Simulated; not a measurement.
# BN (singlet): inputs that go wrong at distance B1–N2 = 1.516 Å

3 inputs are run for BN (singlet) as typed; the log has to tell whether the result can be used and what must change.

Program: an electronic-structure code, Gaussian basis. Level of theory: the settings change from run to run. These are calculated values, not measurements.

23 further runs of the same task are left out: 2 for a known fault of the program, 16 that didn't finish, 5 set aside as unsound or not needed.

**1. The geometry**

The geometry derives from a PBE0/def2-TZVP stationary point (not a proven minimum). One bond is set to the value named and the two fragments are kept rigid.

2 atoms, charge 0, spin multiplicity 1.

Atoms are counted from 1 here; the program's logs count them from 0.

Bond lengths: B1–N2 1.516 Å.

**2. Input 1**

Contents of in.yaml:

```yaml
crystal:
  periodic: [false, false, false]
  atoms:
    - {symbol: B, position_ang: [0.000000, 0.000000, 0.000000]}
    - {symbol: N, position_ang: [0.000000, 0.000000, 1.516000]}
basis:
  gaussian: {orbitals: cc-pVDZ}
correlation: {active_space: {window: {electrons: 6, orbitals: 5}}}
scf: {max_iter: 3}
```

Run with:

```bash
> dft run in.yaml --threads 1 --pin off --events-out ev --progress --plain --max-ram 2393MiB
```

What it wrote:

```text
Error: invalid value for `basis.gaussian`: such a run doesn't read scf.max_iter; remove what it names
```

Run time: 0.03 s. Hardware: 1 thread of Arm Neoverse V2, shared host.

What is wrong: The run was refused. The input holds a key that the program doesn't read here. To mend it, remove it or spell it as the reference does.

**3. Input 2**

Contents of in.yaml:

```yaml
crystal:
  periodic: [false, false, false]
  atoms:
    - {symbol: B, position_ang: [0.000000, 0.000000, 0.000000]}
    - {symbol: N, position_ang: [0.000000, 0.000000, 1.516000]}
basis:
  gaussian: {orbitals: 6-31G, point_charges: [{charge: -0.50, position_ang: [2.528, -0.049, 0.805]}]}
correlation: {active_space: {ras: {orbitals: [4, 0, 12], electrons: 5, max_holes: 2, max_particles: 2}, fixed_orbitals: true}}
```

The command is unchanged.

What it wrote:

```text
Functional definition: HF
  name "HF"
  cite "Fock, Z. Phys. 61, 126 (1930) doi:10.1007/BF01340294"
  parent pbe
  exchange = exact_x
  correlation = 0
258 factors; integrals over basis functions are off by at most 1.2e-4 eV
mean field evaluation 1: about -2139.0186 eV, gradient 4.0e1 eV
mean field evaluation 2: about -2139.0204 eV, gradient 4.0e1 eV
mean field evaluation 4: about -2144.3858 eV, gradient 3.7e0 eV
mean field evaluation 8: about -2144.4014 eV, gradient 1.2e0 eV
mean field evaluation 16: about -2146.1666 eV, gradient 6.1e-2 eV
mean field evaluation 32: about -2146.0529 eV, gradient 5.6e0 eV
mean field -2146.16661455 eV, -78.8701683606 hartree, gradient 4.6e-6 eV, S^2 0.000000; 9 other end points of the search recorded, 0 dependent functions left out
reference -2146.16661455 eV, -78.8701683606 hartree; 6, 6 occupied and 12, 12 virtual orbitals, 258 factors
Error: 5 electrons in 16 orbitals form no window around the highest filled level of the reference
```

Run time: 0.12 s. Hardware: 1 thread of Arm Neoverse V2, shared host.

Diagnosis: The run stopped with an error. The electron count of the restricted space is wrong. Fix: count the correlated electrons again.

**4. Input 3**

Contents of in.yaml:

```yaml
crystal:
  periodic: [false, false, false]
  atoms:
    - {symbol: B, position_ang: [0.000000, 0.000000, 0.000000]}
    - {symbol: N, position_ang: [0.000000, 0.000000, 1.516000]}
basis:
  gaussian: {orbitals: aug-cc-pVDZ}
correlation: {method: fic_mrcisd_q, electrons: outside_noble_gas, active_space: {window: {electrons: 2, orbitals: 2}, states: [{multiplicity: 1, irrep: T2g, weights: [1]}]}}
```

Launched as before.

What it wrote:

```text
Functional definition: HF
  name "HF"
  cite "Fock, Z. Phys. 61, 126 (1930) doi:10.1007/BF01340294"
  parent pbe
  exchange = exact_x
  correlation = 0
763 factors; integrals over basis functions are off by at most 2.0e-7 eV
mean field evaluation 1: about -2140.5192 eV, gradient 4.0e1 eV
mean field evaluation 2: about -2140.5197 eV, gradient 4.0e1 eV
mean field evaluation 4: about -2145.3294 eV, gradient 2.0e0 eV
mean field evaluation 8: about -2145.3634 eV, gradient 2.9e-1 eV
mean field evaluation 16: about -2146.2479 eV, gradient 3.5e0 eV
mean field evaluation 32: about -2145.3461 eV, gradient 1.9e0 eV
mean field evaluation 64: about -2146.7111 eV, gradient 1.4e0 eV
mean field -2146.75127582 eV, -78.8916542659 hartree, gradient 1.9e-6 eV, S^2 0.000000; 9 other end points of the search recorded, 0 dependent functions left out; unrestricted orbitals would lower it
reference -2146.75127582 eV, -78.8916542659 hartree; 6, 6 occupied and 40, 40 virtual orbitals, 763 factors
Error: the irrep T2g is not accepted for these orbitals, which take A1, B1, B2, A2, or 1 to 4
```

Wall time 0.51 s (1 thread of Arm Neoverse V2, shared host).

Diagnosis: The run stopped with an error. The symmetry label isn't in the molecule's group. To mend it, name an irrep that the log lists.

**5. Summary**

| input | level | ended | cause | time |
| --- | --- | --- | --- | --- |
| 1 | CASSCF(6,5)/cc-pVDZ | refused | the input holds a key that the program doesn't read here | 0.03 s |
| 2 | CISD/6-31G | stopped by an error | the electron count of the restricted space is wrong | 0.12 s |
| 3 | MRCISD+Q(2,2)/aug-cc-pVDZ | stopped by an error | the symmetry label isn't in the molecule's group | 0.51 s |

1 refused, 2 stopped by an error.
